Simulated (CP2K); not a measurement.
# C4H4N2 (pyrazine): AM1

Aim: the energy change on altering one bond length of C4H4N2 (pyrazine) at AM1, from 2 runs. 

The results are computed with CP2K 2026.2.

2 further runs of the same task are left out: 2 that didn't finish.

**Experimental background.**

Pyrazine is a planar aromatic ring with two nitrogen atoms opposite each other, whose lone pairs (n) lie in the ring plane and whose π orbitals extend above and below it.

X-ray absorption of the vapour probes the empty orbitals from the 1s levels. At the carbon K-edge, the ground state has pre-edge peaks at 285.3 eV (1s → 1π*) and 285.8 eV (1s → 2π*), a σ*/Rydberg shoulder near 288.2 eV and a 3π* peak near 289.1 eV [2]. At the nitrogen K-edge, the 1π* and 3π* peaks lie at 398.7 and 402.9 eV [2]. The pre-edge positions come from earlier synchrotron work, to which the energy scale was aligned [2]. The 1π*–3π* separations, 3.8 eV for carbon and 4.2 eV for nitrogen, are unaffected by a uniform offset. A non-relativistic calculation should place the absolute energies too low, by roughly 0.1 eV for carbon and 0.2 eV for nitrogen.

Excitation at 266 nm opens vacancies in the π and n orbitals, giving transient bands assigned with the help of calculated spectra [2]:

- **¹B₂u (ππ*):** C 1s → π at 281.4 eV, seen only in about the first 50 fs [2].
- **¹B₃u (nπ*):** C 1s → π* at 287.2 eV; N 1s → n, 1π* and 3π* near 395.3, 397.6 and 401 eV [2].
- **¹Au (nπ*):** C 1s → π* at 284.2 eV; N 1s → n and 1π* at about 396.4 and 399.5 eV [2].

A carbon 1s → n band centred at 282.2 eV, initially broad, is shared by both nπ* states [2]. These bands belong to moving molecules, so a spectrum computed at one fixed geometry is not their direct counterpart.

The ring mode Q6a in S₁ (¹B₃u) appears as quantum beats in time-resolved photoelectron imaging of a molecular beam. Their Fourier transform gives 560 ± 40 cm⁻¹ for pyrazine-h4 and 550 ± 40 cm⁻¹ for pyrazine-d4, assigned by agreement with the known S₁ frequencies [1]. The difference lies well within the uncertainties and does not determine the isotope shift.

Sources

[1] "Ultrafast Internal Conversion of Aromatic Molecules Studied by Photoelectron Spectroscopy using Sub-20 fs Laser Pulses" (2014, doi:10.3390/molecules19022410)
[2] "Electronic dynamics created at conical intersections and its dephasing in aqueous solution" (2024, doi:10.1038/s41567-024-02703-w)

This is context; the session makes no direct comparison.

### Step 1. The structure to begin with

C4H4N2 has 10 atoms, charge 0, and is taken as a singlet. SMILES: `c1cnccn1`. The coordinates come from a PBE0-D4/def2-TZVP relaxation.

Bond lengths: C1–C2 1.388 Å, C2–N3 1.327 Å, N3–C4 1.327 Å, C4–C5 1.388 Å, C1–N6 1.327 Å, C5–N6 1.327 Å, C1–H7 1.086 Å, C2–H8 1.086 Å, C4–H9 1.086 Å, C5–H10 1.086 Å. Some angles: C1–C2–N3 122.0°, C2–C1–N6 122.0°, C2–N3–C4 116.1°, N3–C4–C5 122.0°, C4–C5–N6 122.0°, C1–N6–C5 116.1°, C1–C2–H8 120.8°, N3–C2–H8 117.2°, C2–C1–H7 120.8°, N6–C1–H7 117.2°. A long bond or contact: C2–C5 2.645 Å.

### Step 2. A single-point energy at AM1

Contents of molecule.xyz:

```xyz
10

C      0.476600    -0.947700    -0.800200
C     -0.498600    -1.217100     0.150600
N     -0.972600    -0.276100     0.956700
C     -0.460000     0.937500     0.800700
C      0.515200     1.206900    -0.150000
N      0.989300     0.265900    -0.956100
H      0.851400    -1.732600    -1.450700
H     -0.905400    -2.218000     0.262200
H     -0.834800     1.722400     1.451200
H      0.922000     2.207800    -0.261700
```

Contents of gas.inp:

```
&global
  project gas
  run_type ENERGY
  print_level MEDIUM
&end global
&force_eval
  method Quickstep
  &dft
    &qs
      method AM1
      eps_default 1.0E-10
      &se
        &coulomb
          cutoff [angstrom] 50
          rc_range [angstrom] 0
        &end coulomb
        &exchange
          cutoff [angstrom] 50
          rc_range [angstrom] 0
        &end exchange
      &end se
    &end qs
    &poisson
      periodic NONE
      poisson_solver ANALYTIC
    &end poisson
    &scf
      scf_guess ATOMIC
      eps_scf 1.0E-06
      max_scf 100
      added_mos 4
      &diagonalization
        algorithm STANDARD
      &end diagonalization
      &mixing
        method DIRECT_P_MIXING
        alpha 0.4
      &end mixing
    &end scf
    &print
      &moments
        periodic F
        reference COM
        max_moment 1
      &end moments
      &mo ON
        energies T
        occupation_numbers T
        ndigits 6
        &each
          qs_scf 0
        &end each
        add_last NUMERIC
      &end mo
      &hirshfeld OFF
      &end hirshfeld
    &end print
  &end dft
  &subsys
    &cell
      abc 14 16.4 14.9
      periodic NONE
    &end cell
    &topology
      coord_file_name molecule.xyz
      coord_file_format XYZ
      &center_coordinates
      &end center_coordinates
    &end topology
  &end subsys
&end force_eval
```

Run with:

```console
$ OMP_NUM_THREADS=1 cp2k.psmp -i gas.inp > gas.out 2>&1
```

The program printed:

```text
CP2K| version string:                                       CP2K version 2026.2
[...]
 GLOBAL| Method name                                                        CP2K
[...]
 GLOBAL| Run type                                                         ENERGY
[...]
                             - Atoms:                                         10
[...]
                             - Spherical basis functions:                     28
[...]
 Number of electrons:                                                         30
[...]
     1 P_Mix/Diag. 0.40E+00    0.0     0.65293269       -26.6583881989 -2.67E+01
[...]
    15 DIIS/Diag.  0.89E-07    0.0     0.00000014       -36.0155050585 -1.04E-11
  *** SCF run converged in    15 steps ***
  Core-core repulsion energy [eV]:                           2481.63026573061916
  Core Hamiltonian energy [eV]:                             -1545.44654322356450
  Two-electron integral energy [eV]:                        -3832.43091088396704
  Electronic energy [eV]:                                   -3461.66199866554825
  Total energy [eV]:                                         -980.03173293492887
  Atomic reference energy [eV]:                               982.14404704727076
  Heat of formation [kcal/mol]:                                48.71112448302892
[...]
 SE_DIPOLE| Moment [Debye]          0.00010801       0.00012151       0.00015652
 SE_DIPOLE| Derivative [a.u.]       0.00000000       0.00000000       0.00000000
 ENERGY| Total FORCE_EVAL ( QS ) energy [hartree]            -36.015505058512510
[...]
```

Wall time 0.9 s (1 thread of Intel Xeon Platinum 8488C (Sapphire Rapids), shared host); peak memory 0.21 GiB.

### Step 3. The distorted shape, same level

Contents of molecule.xyz:

```xyz
10

C      0.026840    -0.005821    -0.019601
C     -0.948360    -0.275221     0.931199
N     -1.422360     0.665779     1.737299
C     -0.909760     1.879379     1.581299
C      0.065440     2.148779     0.630599
N      0.539540     1.207779    -0.175501
H      0.851400    -1.732600    -1.450700
H     -1.355160    -1.276121     1.042799
H     -1.284560     2.664279     2.231799
H      0.472240     3.149679     0.518899
```

Contents of qs.inp:

```
&FORCE_EVAL
    METHOD Quickstep
    &DFT
        CHARGE 0
        MULTIPLICITY 1
        &QS
            METHOD AM1
            EPS_DEFAULT 1.0E-10
            &SE
                &COULOMB
                    CUTOFF [angstrom] 50
                    RC_RANGE [angstrom] 0
                &END COULOMB
                &EXCHANGE
                    CUTOFF [angstrom] 50
                    RC_RANGE [angstrom] 0
                &END EXCHANGE
            &END SE
        &END QS
        &POISSON
            PERIODIC NONE
            POISSON_SOLVER ANALYTIC
        &END POISSON
        &SCF
            SCF_GUESS ATOMIC
            EPS_SCF 1.0E-06
            MAX_SCF 100
            ADDED_MOS 4
            &DIAGONALIZATION
                ALGORITHM STANDARD
            &END DIAGONALIZATION
            &MIXING
                METHOD DIRECT_P_MIXING
                ALPHA 0.4
            &END MIXING
        &END SCF
        &PRINT
            &MOMENTS
                PERIODIC F
                REFERENCE COM
                MAX_MOMENT 1
            &END MOMENTS
            &MO ON
                ENERGIES T
                OCCUPATION_NUMBERS T
                NDIGITS 6
                &EACH
                    QS_SCF 0
                &END EACH
                ADD_LAST NUMERIC
            &END MO
            &HIRSHFELD OFF
            &END HIRSHFELD
        &END PRINT
    &END DFT
    &SUBSYS
        &CELL
            ABC [angstrom] 14.3 16.9 15.7
            PERIODIC NONE
        &END CELL
        &TOPOLOGY
            COORD_FILE_NAME molecule.xyz
            COORD_FILE_FORMAT XYZ
            &CENTER_COORDINATES
            &END CENTER_COORDINATES
        &END TOPOLOGY
    &END SUBSYS
&END FORCE_EVAL

&GLOBAL
    PROJECT_NAME qs
    RUN_TYPE ENERGY
    PRINT_LEVEL MEDIUM
&END GLOBAL
```

Run with:

```console
$ OMP_NUM_THREADS=1 cp2k.psmp -i qs.inp > qs.out 2>&1
```

The program printed:

```text
CP2K| version string:                                       CP2K version 2026.2
[...]
 GLOBAL| Method name                                                        CP2K
[...]
 GLOBAL| Run type                                                         ENERGY
[...]
                             - Atoms:                                         10
[...]
                             - Spherical basis functions:                     28
[...]
 Number of electrons:                                                         30
[...]
     1 P_Mix/Diag. 0.40E+00    0.0     0.74280562       -26.8212677279 -2.68E+01
[...]
    17 DIIS/Diag.  0.78E-07    0.0     0.00000021       -35.7926055342 -4.48E-12
  *** SCF run converged in    17 steps ***
  Core-core repulsion energy [eV]:                           2430.05839169208593
  Core Hamiltonian energy [eV]:                             -1539.57148157654842
  Two-electron integral energy [eV]:                        -3728.90647706790742
  Electronic energy [eV]:                                   -3404.02472011050259
  Total energy [eV]:                                         -973.96632841841620
  Atomic reference energy [eV]:                               982.14404704727076
  Heat of formation [kcal/mol]:                               188.58268653788335
[...]
 SE_DIPOLE| Moment [Debye]         -0.57385342       1.14232825       0.97710191
 SE_DIPOLE| Derivative [a.u.]       0.00000000       0.00000000       0.00000000
 ENERGY| Total FORCE_EVAL ( QS ) energy [hartree]            -35.792605534236706
[...]
```

Wall time 0.9 s (1 thread of Intel Xeon Platinum 8488C (Sapphire Rapids), shared host); peak memory 0.21 GiB.

### Step 4. What came out

At AM1:

```
                                                         quantity           value
                                        first shape: total energy    -36.01551 Eh
                                       first shape: dipole moment          0.00 D
                                         first shape: HOMO energy       -10.37 eV
                                         first shape: LUMO energy        -0.29 eV
                                       first shape: HOMO–LUMO gap        10.09 eV
                                   first shape: heat of formation   48.7 kcal/mol
                                    distorted shape: total energy    -35.79261 Eh
                                   distorted shape: dipole moment          1.61 D
                                     distorted shape: HOMO energy        -9.00 eV
                                     distorted shape: LUMO energy        -2.14 eV
                                   distorted shape: HOMO–LUMO gap         6.86 eV
                               distorted shape: heat of formation  188.6 kcal/mol
energy change with the C1–H7 bond stretched from 1.086 to 2.389 Å        6.065 eV
```

**Reading.** One bond (distorted shape) is far stretched, which a spin-restricted single reference describes badly. With the C1–H7 bond stretched from 1.086 to 2.389 Å the energy rises by 6.07 eV (585 kJ/mol). The first shape isn't relaxed at this level, so the change isn't measured from a minimum. A restricted reference can't describe the breaking bond well at this length.
